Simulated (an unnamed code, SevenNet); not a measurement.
Formation enthalpy of zinc-blende ZnTe: levels of theory against measurement

Reference value: -0.61 eV/atom (measured, 298 K, no zero-point or thermal correction; as tabulated in Zhang et al. (2018), doi:10.1038/s41524-018-0065-z).

```
level (code)      value (eV/atom)  difference (eV/atom)
----------------  ---------------  --------------------
SevenNet-0                 -0.491                +0.119
LDA (unnamed code)               -0.395                +0.215
PBE (unnamed code)               -0.468                +0.142
r²SCAN (unnamed code)            -0.568                +0.042
LC-ωPBE (unnamed code)           -0.768                -0.158
```

Closest of the ranked levels: r²SCAN (+0.042 eV/atom). Once the reference is moved by up to 0.030 eV/atom (a margin picked here for doubts on the reference and the settings, and for temperature and zero-point motion) and values within 0.010 eV/atom count as equal, the farthest can be LDA (+0.215 eV/atom) or LC-ωPBE (-0.158 eV/atom).

The measured value isn't corrected to a static lattice, so vibrations enter the comparison.  Density-functional levels without +SOC have no spin–orbit coupling, which shifts binding energies of heavy elements. r²SCAN and LC-ωPBE: trigonal tellurium, which serves as reference, has a cell well above its measured volume, most of all under LC-ωPBE (41.8 Å³/atom, against 36.4 under r²SCAN). Each level is taken at its own relaxed cell. Cutoffs and k meshes differ between the levels. The unnamed code's density-functional and Hartree–Fock values are scalar-relativistic unless marked +SOC, with PAW data made under PBE.

Machine-learned potentials (SevenNet-0) are trained on DFT data: a solid inside that data is no test of them.

Differences are worked out from the printed values.

The unnamed code is an electronic-structure program.
